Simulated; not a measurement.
# SiH3O (doublet): one geometry, many settings at a displaced geometry (v1)

Aim: run SiH3O (doublet) at one geometry under a spread of methods and options, and see what each costs and gives.

Program: an electronic-structure code, Gaussian basis. Level of theory: the settings change from run to run. These are calculated values, not measurements.

26 further runs of the same task are left out: 1 for a known fault of the program, 8 that didn't finish, 17 set aside as unsound or not needed.

### Step 1. What is computed

The geometry is a PBE0/def2-TZVP stationary point (not a proven minimum) with its atoms shifted at random (size 0.040 Å).

5 atoms, charge 0, spin multiplicity 2.

Atoms are counted from 1 here; the program's logs count them from 0.

Bond lengths: Si1–O2 1.662 Å, Si1–H3 1.469 Å, Si1–H4 1.441 Å, O2–H5 1.011 Å. Angles: O2–Si1–H3 108.7°, O2–Si1–H4 106.0°, H3–Si1–H4 111.1°, Si1–O2–H5 119.8°.

Coordinates:

```xyz
5

Si   -0.0841   -0.0272    0.5862
O     0.0902    0.0886   -1.0627
H     0.6922   -1.1799    1.0617
H     0.4329    1.2040    1.1280
H    -0.2149   -0.6713   -1.6548
```

### Step 2. MRCISD+Q(relaxed)(3,6)/6-31G

in.yaml

```yaml
crystal:
  periodic: [false, false, false]
  atoms:
    - {symbol: Si, position_ang: [-0.084061, -0.027223, 0.586202]}
    - {symbol: O, position_ang: [0.090220, 0.088562, -1.062721]}
    - {symbol: H, position_ang: [0.692186, -1.179873, 1.061681]}
    - {symbol: H, position_ang: [0.432893, 1.203992, 1.127999]}
    - {symbol: H, position_ang: [-0.214871, -0.671347, -1.654814]}
basis:
  gaussian: {orbitals: 6-31G}
magnetization: {spin_polarized: false, initial_magnetization: 1}
correlation: {method: fic_mrcisd_q_relaxed, electrons: outside_noble_gas, active_space: {window: {electrons: 3, orbitals: 6}}}
```

The run is started by

```
> dft run in.yaml --threads 1 --pin off --events-out ev --progress --plain --max-ram 2393MiB
```

The program printed:

```text
Functional definition: HF
  name "HF"
  cite "Fock, Z. Phys. 61, 126 (1930) doi:10.1007/BF01340294"
  parent pbe
[...]
311 factors; integrals over basis functions are off by at most 2.1e-4 eV
[...]
mean field -9943.69548849 eV, -365.4240691230 hartree, gradient 2.7e-6 eV, S^2 0.750000; 0 other end points of the search recorded, 0 dependent functions left out
reference -9943.69548849 eV, -365.4240691230 hartree; 13, 12 occupied and 15, 16 virtual orbitals, 311 factors
state -9944.40638324 eV, -365.4501940234 hartree
contracted CI cycle   1: correlation 0.00000000 eV, 0.0000000000 hartree, residual 1.84e1 eV
contracted CI cycle   2: correlation -3.78793938 eV, -0.1392042047 hartree, residual 4.46e0 eV
contracted CI cycle   3: correlation -4.09798815 eV, -0.1505982867 hartree, residual 1.55e0 eV
contracted CI cycle   4: correlation -4.13868583 eV, -0.1520938991 hartree, residual 6.04e-1 eV
contracted CI cycle   5: correlation -4.14456321 eV, -0.1523098887 hartree, residual 2.40e-1 eV
contracted CI cycle   6: correlation -4.14545337 eV, -0.1523426013 hartree, residual 9.49e-2 eV
contracted CI cycle   7: correlation -4.14561975 eV, -0.1523487157 hartree, residual 4.39e-2 eV
contracted CI cycle   8: correlation -4.14565582 eV, -0.1523500413 hartree, residual 1.90e-2 eV
contracted CI cycle   9: correlation -4.14566246 eV, -0.1523502855 hartree, residual 8.21e-3 eV
contracted CI cycle  10: correlation -4.14566387 eV, -0.1523503372 hartree, residual 3.69e-3 eV
contracted CI cycle  11: correlation -4.14566415 eV, -0.1523503476 hartree, residual 1.77e-3 eV
state -9944.40638324 eV, -365.4501940234 hartree; corrected -9948.82745691 eV, -365.6126654839 hartree
state -9944.23106063 eV, -365.4437510362 hartree
contracted CI cycle   1: correlation 0.00000000 eV, 0.0000000000 hartree, residual 1.94e1 eV
contracted CI cycle   2: correlation -4.10509874 eV, -0.1508595960 hartree, residual 3.21e0 eV
contracted CI cycle   3: correlation -4.28502007 eV, -0.1574715831 hartree, residual 9.40e-1 eV
contracted CI cycle   4: correlation -4.30014008 eV, -0.1580272332 hartree, residual 2.92e-1 eV
contracted CI cycle   5: correlation -4.30205970 eV, -0.1580977780 hartree, residual 1.04e-1 eV
contracted CI cycle   6: correlation -4.30228001 eV, -0.1581058742 hartree, residual 4.66e-2 eV
contracted CI cycle   7: correlation -4.30231902 eV, -0.1581073077 hartree, residual 1.93e-2 eV
contracted CI cycle   8: correlation -4.30232580 eV, -0.1581075571 hartree, residual 7.56e-3 eV
contracted CI cycle   9: correlation -4.30232693 eV, -0.1581075984 hartree, residual 3.11e-3 eV
contracted CI cycle  10: correlation -4.30232712 eV, -0.1581076055 hartree, residual 1.13e-3 eV
state -9944.23106063 eV, -365.4437510362 hartree; corrected -9948.80787514 eV, -365.6119458672 hartree
state -9944.40638324 eV, -365.4501940234 hartree; corrected -9948.82745691 eV, -365.6126654839 hartree
Total energy: -9948.82745691 eV, -365.6126654839 hartree
```

It took 2.2 s on 1 thread of Arm Neoverse V1, shared host.

From the report: 90 determinants; active occupations 1.97, 1.00, 0.02, 0.00, 0.00, 0.00.

### Step 3. HF/STO-3G

in.yaml: that of step 2 with these lines changed.

```diff
@@ -9,4 +9,5 @@
 basis:
-  gaussian: {orbitals: 6-31G}
-magnetization: {spin_polarized: false, initial_magnetization: 1}
-correlation: {method: fic_mrcisd_q_relaxed, electrons: outside_noble_gas, active_space: {window: {electrons: 3, orbitals: 6}}}
+  gaussian: {orbitals: STO-3G}
+magnetization: {spin_polarized: true, initial_magnetization: 1}
+hamiltonian: {xc: hf}
+output: {forces: true, orbitals: {seedname: orbitals}}
```

The command is unchanged.

The program printed, shortened:

```text
Functional definition: HF
  name "HF"
  cite "Fock, Z. Phys. 61, 126 (1930) doi:10.1007/BF01340294"
  parent pbe
[...]
202 factors; integrals over basis functions are off by at most 3.6e-5 eV
[...]
mean field -9826.83912987 eV, -361.1296771518 hartree, gradient 3.3e-5 eV, S^2 0.752101; 0 other end points of the search recorded, 0 dependent functions left out
[...]
reference -9826.83912987 eV, -361.1296771518 hartree; 13, 12 occupied and 4, 5 virtual orbitals, 202 factors
Total energy: -9826.83912987 eV, -361.1296771518 hartree
Atom 0 at    -0.084061    -0.027223     0.586202 Å, force    -0.226534    -1.248085     0.752401 eV/Å
Atom 1 at     0.090220     0.088562    -1.062721 Å, force     0.073290    -0.185627    -2.141569 eV/Å
Atom 2 at     0.692186    -1.179873     1.061681 Å, force    -0.311015     0.887224    -0.194201 eV/Å
Atom 3 at     0.432893     1.203992     1.127999 Å, force     0.146290    -0.374501    -0.263904 eV/Å
Atom 4 at    -0.214871    -0.671347    -1.654814 Å, force     0.317970     0.920990     1.847273 eV/Å
Dipole moment:    -0.248271    -0.225562     0.105279 e Å
```

Wall time 0.15 s (1 thread of Arm Neoverse V1, shared host).

From the report: ⟨S²⟩ of the determinant 0.752 (pure doublet: 0.75).

### Step 4. MP2 on ROHF/cc-pVDZ

in.yaml: that of step 3 with these lines changed.

```diff
@@ -9,5 +9,4 @@
 basis:
-  gaussian: {orbitals: STO-3G}
-magnetization: {spin_polarized: true, initial_magnetization: 1}
-hamiltonian: {xc: hf}
-output: {forces: true, orbitals: {seedname: orbitals}}
+  gaussian: {orbitals: cc-pVDZ}
+magnetization: {spin_polarized: false, initial_magnetization: 1}
+correlation: {method: mp2, electrons: all}
```

The command is unchanged.

The program printed:

```text
Functional definition: HF
  name "HF"
  cite "Fock, Z. Phys. 61, 126 (1930) doi:10.1007/BF01340294"
  parent pbe
  exchange = exact_x
  correlation = 0
440 factors; integrals over basis functions are off by at most 9.8e-4 eV
mean field evaluation 1: about -9944.2286 eV, gradient 3.0e1 eV
mean field evaluation 2: about -9944.2621 eV, gradient 3.0e1 eV
mean field evaluation 4: about -9946.3858 eV, gradient 2.5e0 eV
mean field evaluation 8: about -9946.4269 eV, gradient 1.1e-1 eV
mean field -9946.42702932 eV, -365.5244513973 hartree, gradient 1.9e-6 eV, S^2 0.750000; 0 other end points of the search recorded, 0 dependent functions left out
mean field evaluation 16: about -9944.2924 eV, gradient 2.2e1 eV
reference -9946.42702932 eV, -365.5244513973 hartree; 13, 12 occupied and 34, 35 virtual orbitals, 440 factors
second order -7.80314669 eV of doubles, -0.02359321 eV of singles
Total energy: -9954.25376922 eV, -365.8120787832 hartree
```

Run time: 0.48 s. Hardware: 1 thread of Arm Neoverse V1, shared host.

### Step 5. CCSD/cc-pVDZ

in.yaml: that of step 4 with these lines changed.

```diff
@@ -10,3 +10,5 @@
   gaussian: {orbitals: cc-pVDZ}
-magnetization: {spin_polarized: false, initial_magnetization: 1}
-correlation: {method: mp2, electrons: all}
+magnetization: {spin_polarized: true, initial_magnetization: 1}
+hamiltonian: {xc: {name: PBE0}}
+correlation: {method: ccsd, electrons: all}
+output: {forces: true}
```

Launched as before.

The program printed, shortened:

```text
Functional definition: PBE0
  name "PBE0"
  cite "Adamo & Barone, J. Chem. Phys. 110, 6158 (1999) doi:10.1063/1.478522"
  cite "Perdew, Burke & Ernzerhof, Phys. Rev. Lett. 77, 3865 (1996) doi:10.1103/PhysRevLett.77.3865"
  parent pbe
[...]
440 factors; integrals over basis functions are off by at most 9.8e-4 eV
[...]
mean field -9967.05544109 eV, -366.2825315471 hartree, gradient 1.6e-6 eV, S^2 0.751765; 0 other end points of the search recorded, 0 dependent functions left out
reference -9946.12297440 eV, -365.5132775848 hartree; 13, 12 occupied and 34, 35 virtual orbitals, 440 factors
second order -8.14093691 eV of doubles, -0.26232272 eV of singles
cycle   1  -8.44266777 eV  change   -4.5e-2 eV  update   7.6e-2
[...]
cycle  11  -8.74089411 eV  change   -3.7e-6 eV  update   2.9e-6
[...]
Total energy: -9954.86386851 eV, -365.8344995186 hartree
Atom 0 at    -0.084061    -0.027223     0.586202 Å, force    -0.624920    -0.773198     0.166120 eV/Å
Atom 1 at     0.090220     0.088562    -1.062721 Å, force    -0.599577    -1.228226    -2.448561 eV/Å
Atom 2 at     0.692186    -1.179873     1.061681 Å, force     0.239992    -0.445340     0.399518 eV/Å
Atom 3 at     0.432893     1.203992     1.127999 Å, force     0.351848     0.863670     0.368222 eV/Å
Atom 4 at    -0.214871    -0.671347    -1.654814 Å, force     0.632657     1.583094     1.514701 eV/Å
Dipole moment:    -0.145479    -0.246728    -0.059908 e Å
```

It took 11 s on 1 thread of Arm Neoverse V1, shared host.

From the report: ⟨S²⟩ of the determinant 0.752 (pure doublet: 0.75); correlation -8.7409 eV; T1 0.009; largest double amplitude 0.03. The orbitals are Kohn-Sham ones, so correlation energy and T1 don't compare with those on Hartree-Fock orbitals.

### Step 6. MP2 on ROHF/STO-3G

in.yaml: that of step 5 with these lines changed.

```diff
@@ -9,6 +9,6 @@
 basis:
-  gaussian: {orbitals: cc-pVDZ}
-magnetization: {spin_polarized: true, initial_magnetization: 1}
-hamiltonian: {xc: {name: PBE0}}
-correlation: {method: ccsd, electrons: all}
+  gaussian: {orbitals: STO-3G}
+magnetization: {spin_polarized: false, initial_magnetization: 1}
+correlation: {method: mp2, electrons: outside_noble_gas}
+accuracy: high
 output: {forces: true}
```

The command is unchanged.

The program printed, shortened:

```text
Functional definition: HF
  name "HF"
  cite "Fock, Z. Phys. 61, 126 (1930) doi:10.1007/BF01340294"
  parent pbe
[...]
290 factors; integrals over basis functions are off by at most 2.3e-8 eV
[...]
mean field -9826.82808933 eV, -361.1292714196 hartree, gradient 2.6e-8 eV, S^2 0.750000; 0 other end points of the search recorded, 0 dependent functions left out
[...]
6 core orbitals not correlated: weight in the atoms' cores, before any rotation towards them, 1.000 or more for the frozen orbitals, at most 0.000 for the correlated occupied ones
reference -9826.82808933 eV, -361.1292714196 hartree; 7, 6 occupied and 4, 5 virtual orbitals, 290 factors
second order -1.84410712 eV of doubles, -0.00478711 eV of singles
[...]
Total energy: -9828.67698357 eV, -361.1972170295 hartree
Atom 0 at    -0.084061    -0.027223     0.586202 Å, force    -0.798586    -1.462871     0.822378 eV/Å
Atom 1 at     0.090220     0.088562    -1.062721 Å, force     0.610650     1.178765    -1.844601 eV/Å
Atom 2 at     0.692186    -1.179873     1.061681 Å, force    -0.042628     0.515626     0.003563 eV/Å
Atom 3 at     0.432893     1.203992     1.127999 Å, force     0.350710    -0.010726    -0.179010 eV/Å
Atom 4 at    -0.214871    -0.671347    -1.654814 Å, force    -0.120146    -0.220794     1.197670 eV/Å
Dipole moment:    -0.218380    -0.213747     0.029087 e Å
```

Run time: 0.3 s. Hardware: 1 thread of Arm Neoverse V1, shared host.

### Step 7. MP2 on UHF/6-31G*

in.yaml: that of step 6 with these lines changed.

```diff
@@ -9,6 +9,5 @@
 basis:
-  gaussian: {orbitals: STO-3G}
-magnetization: {spin_polarized: false, initial_magnetization: 1}
+  gaussian: {orbitals: "6-31G*"}
+magnetization: {spin_polarized: true, initial_magnetization: 1}
 correlation: {method: mp2, electrons: outside_noble_gas}
-accuracy: high
 output: {forces: true}
```

Launched as before.

The program printed, shortened:

```text
Functional definition: HF
  name "HF"
  cite "Fock, Z. Phys. 61, 126 (1930) doi:10.1007/BF01340294"
  parent pbe
[...]
387 factors; integrals over basis functions are off by at most 1.2e-3 eV
[...]
mean field -9945.81545576 eV, -365.5019764835 hartree, gradient 3.0e-6 eV, S^2 0.752766; 0 other end points of the search recorded, 0 dependent functions left out
6 core orbitals not correlated: weight in the atoms' cores, before any rotation towards them, 1.000 or more for the frozen orbitals, at most 0.000 for the correlated occupied ones
reference -9945.81545576 eV, -365.5019764835 hartree; 7, 6 occupied and 27, 28 virtual orbitals, 387 factors
second order -6.79213399 eV of doubles, -0.00000000 eV of singles
[...]
Total energy: -9952.60758976 eV, -365.7515828039 hartree
Atom 0 at    -0.084061    -0.027223     0.586202 Å, force    -0.427163    -0.720536    -0.370526 eV/Å
Atom 1 at     0.090220     0.088562    -1.062721 Å, force    -0.579492    -1.045405    -1.681338 eV/Å
Atom 2 at     0.692186    -1.179873     1.061681 Å, force     0.177990    -0.354861     0.397691 eV/Å
Atom 3 at     0.432893     1.203992     1.127999 Å, force     0.302435     0.766056     0.348027 eV/Å
Atom 4 at    -0.214871    -0.671347    -1.654814 Å, force     0.526230     1.354746     1.306146 eV/Å
Dipole moment:    -0.143308    -0.274396    -0.035598 e Å
```

Run time: 0.57 s. Hardware: 1 thread of Arm Neoverse V1, shared host.

From the report: ⟨S²⟩ of the determinant 0.753 (pure doublet: 0.75).

### Step 8. BCCD(T) on UHF/6-31G*

in.yaml: that of step 7 with these lines changed.

```diff
@@ -11,3 +11,3 @@
 magnetization: {spin_polarized: true, initial_magnetization: 1}
-correlation: {method: mp2, electrons: outside_noble_gas}
+correlation: {method: bccd_t, electrons: all}
 output: {forces: true}
```

The command is unchanged.

The program printed, shortened:

```text
Functional definition: HF
  name "HF"
  cite "Fock, Z. Phys. 61, 126 (1930) doi:10.1007/BF01340294"
  parent pbe
[...]
387 factors; integrals over basis functions are off by at most 1.2e-3 eV
[...]
mean field -9945.81545576 eV, -365.5019764835 hartree, gradient 3.0e-6 eV, S^2 0.752766; 0 other end points of the search recorded, 0 dependent functions left out
reference -9945.81545576 eV, -365.5019764835 hartree; 13, 12 occupied and 27, 28 virtual orbitals, 387 factors
second order -7.15254894 eV of doubles, -0.00000000 eV of singles
cycle   1  -7.41293520 eV  change   -2.6e-1 eV  update   6.9e-2
[...]
cycle  12  -7.67562977 eV  change    1.7e-6 eV  update   2.9e-6
perturbative correction -0.16213465 eV, -0.0059583383 hartree
[...]
Total energy: -9953.65322018 eV, -365.7900090132 hartree
Atom 0 at    -0.084061    -0.027223     0.586202 Å, force    -0.582168    -0.733659    -0.405192 eV/Å
Atom 1 at     0.090220     0.088562    -1.062721 Å, force    -0.538349    -0.971814    -1.670523 eV/Å
Atom 2 at     0.692186    -1.179873     1.061681 Å, force     0.257114    -0.471219     0.423737 eV/Å
Atom 3 at     0.432893     1.203992     1.127999 Å, force     0.357800     0.889285     0.384478 eV/Å
Atom 4 at    -0.214871    -0.671347    -1.654814 Å, force     0.505602     1.287406     1.267501 eV/Å
Dipole moment:    -0.132412    -0.270035    -0.032880 e Å
```

Wall time 13 s (1 thread of Arm Neoverse V1, shared host).

From the report: ⟨S²⟩ of the determinant 0.753 (pure doublet: 0.75); correlation -7.8378 eV; largest double amplitude 0.02.

### Step 9. CCSD(T) on UHF/def2-mTZVP

in.yaml: that of step 8 with these lines changed.

```diff
@@ -9,5 +9,5 @@
 basis:
-  gaussian: {orbitals: "6-31G*"}
+  gaussian: {orbitals: def2-mTZVP}
 magnetization: {spin_polarized: true, initial_magnetization: 1}
-correlation: {method: bccd_t, electrons: all}
+correlation: {method: ccsd_t, electrons: outside_noble_gas}
 output: {forces: true}
```

Same command.

The program printed, shortened:

```text
Functional definition: HF
  name "HF"
  cite "Fock, Z. Phys. 61, 126 (1930) doi:10.1007/BF01340294"
  parent pbe
[...]
502 factors; integrals over basis functions are off by at most 1.1e-3 eV
[...]
mean field -9947.36477833 eV, -365.5589130377 hartree, gradient 2.8e-6 eV, S^2 0.752892; 0 other end points of the search recorded, 0 dependent functions left out
6 core orbitals not correlated: weight in the atoms' cores, before any rotation towards them, 1.000 or more for the frozen orbitals, at most 0.000 for the correlated occupied ones
reference -9947.36477833 eV, -365.5589130377 hartree; 7, 6 occupied and 42, 43 virtual orbitals, 502 factors
second order -7.46792718 eV of doubles, -0.00000000 eV of singles
cycle   1  -7.62748702 eV  change   -1.6e-1 eV  update   7.4e-2
[...]
cycle  12  -7.94782460 eV  change    3.1e-6 eV  update   2.6e-6
perturbative correction -0.23330917 eV, -0.0085739540 hartree
[...]
Total energy: -9955.54591211 eV, -365.8595641586 hartree
Atom 0 at    -0.084061    -0.027223     0.586202 Å, force    -0.505990    -0.680335    -0.382155 eV/Å
Atom 1 at     0.090220     0.088562    -1.062721 Å, force    -0.564065    -1.071028    -1.491046 eV/Å
Atom 2 at     0.692186    -1.179873     1.061681 Å, force     0.202240    -0.404331     0.319723 eV/Å
Atom 3 at     0.432893     1.203992     1.127999 Å, force     0.323265     0.820261     0.302495 eV/Å
Atom 4 at    -0.214871    -0.671347    -1.654814 Å, force     0.544550     1.335433     1.250982 eV/Å
Dipole moment:    -0.133810    -0.238739    -0.025276 e Å
```

It took 8.5 s on 1 thread of Arm Neoverse V1, shared host.

From the report: ⟨S²⟩ of the determinant 0.753 (pure doublet: 0.75); correlation -8.1811 eV; T1 0.016; largest double amplitude 0.02.

### Step 10. NEVPT2(3,5)/cc-pVDZ

in.yaml: that of step 9 with these lines changed.

```diff
@@ -9,5 +9,5 @@
 basis:
-  gaussian: {orbitals: def2-mTZVP}
-magnetization: {spin_polarized: true, initial_magnetization: 1}
-correlation: {method: ccsd_t, electrons: outside_noble_gas}
+  gaussian: {orbitals: cc-pVDZ}
+magnetization: {spin_polarized: false, initial_magnetization: 1}
+correlation: {method: sc_nevpt2, electrons: outside_noble_gas, active_space: {window: {electrons: 3, orbitals: 5}}}
 output: {forces: true}
```

Same command.

The program printed, shortened:

```text
Functional definition: HF
  name "HF"
  cite "Fock, Z. Phys. 61, 126 (1930) doi:10.1007/BF01340294"
  parent pbe
[...]
440 factors; integrals over basis functions are off by at most 9.8e-4 eV
[...]
mean field -9946.42702932 eV, -365.5244513973 hartree, gradient 1.9e-6 eV, S^2 0.750000; 0 other end points of the search recorded, 0 dependent functions left out
reference -9946.42702932 eV, -365.5244513973 hartree; 13, 12 occupied and 34, 35 virtual orbitals, 440 factors
state -9947.17988735 eV, -365.5521184195 hartree
state -9947.17988735 eV, -365.5521184195 hartree; corrected -9953.99328331 eV, -365.8025061028 hartree
state -9947.09183096 eV, -365.5488824068 hartree
state -9947.09183096 eV, -365.5488824068 hartree; corrected -9953.97920911 eV, -365.8019888854 hartree
state -9947.17988735 eV, -365.5521184195 hartree; corrected -9953.99328331 eV, -365.8025061028 hartree
[...]
Total energy: -9953.99328331 eV, -365.8025061028 hartree
Atom 0 at    -0.084061    -0.027223     0.586202 Å, force    -0.553554    -0.842879     0.083759 eV/Å
Atom 1 at     0.090220     0.088562    -1.062721 Å, force    -0.478095    -0.885566    -2.155640 eV/Å
Atom 2 at     0.692186    -1.179873     1.061681 Å, force     0.195466    -0.390523     0.399416 eV/Å
Atom 3 at     0.432893     1.203992     1.127999 Å, force     0.324892     0.809986     0.302450 eV/Å
Atom 4 at    -0.214871    -0.671347    -1.654814 Å, force     0.511290     1.308982     1.370016 eV/Å
Dipole moment:    -0.147515    -0.237193    -0.033545 e Å
```

Wall time 3.4 s (1 thread of Arm Neoverse V1, shared host).

From the report: 50 determinants; active occupations 1.97, 1.00, 0.02, 0.00, 0.00.

### Step 11. All runs side by side

Where basis and cores are those of an earlier UCCSDT(Q)/cc-pVDZ run (-9954.8524 eV), and the state is the same kind, the miss against it is given.

| level | correlated | functions | energy (eV) | from UCCSDT(Q) (meV) | time |
| --- | --- | --- | --- | --- | --- |
| MRCISD+Q(relaxed)(3,6)/6-31G | outside noble gas | 28 | -9948.8275 |  | 2.2 s |
| HF/STO-3G |  | 17 | -9826.8391 |  | 0.15 s |
| MP2 on ROHF/cc-pVDZ | all | 47 | -9954.2538 |  | 0.48 s |
| CCSD/cc-pVDZ (on PBE0 orbitals) | all | 47 | -9954.8639 |  | 11 s |
| MP2 on ROHF/STO-3G | outside noble gas | 17 | -9828.6770 |  | 0.3 s |
| MP2 on UHF/6-31G* | outside noble gas | 40 | -9952.6076 |  | 0.57 s |
| BCCD(T) on UHF/6-31G* | all | 40 | -9953.6532 |  | 13 s |
| CCSD(T) on UHF/def2-mTZVP | outside noble gas | 55 | -9955.5459 |  | 8.5 s |
| NEVPT2(3,5)/cc-pVDZ | outside noble gas | 47 | -9953.9933 | 859.1 | 3.4 s |

### Step 12. What came out

| quantity | value |
| --- | --- |
| runs | 9 |
| quickest | HF/STO-3G, 0.15 s |
| slowest | BCCD(T) on UHF/6-31G*, 13 s |

In words: Total energies in different bases, with other cores or another treatment of relativity can't be set against each other. BCCD(T) on UHF/6-31G* took 83 times as long as HF/STO-3G; the jobs differ in more than the method.
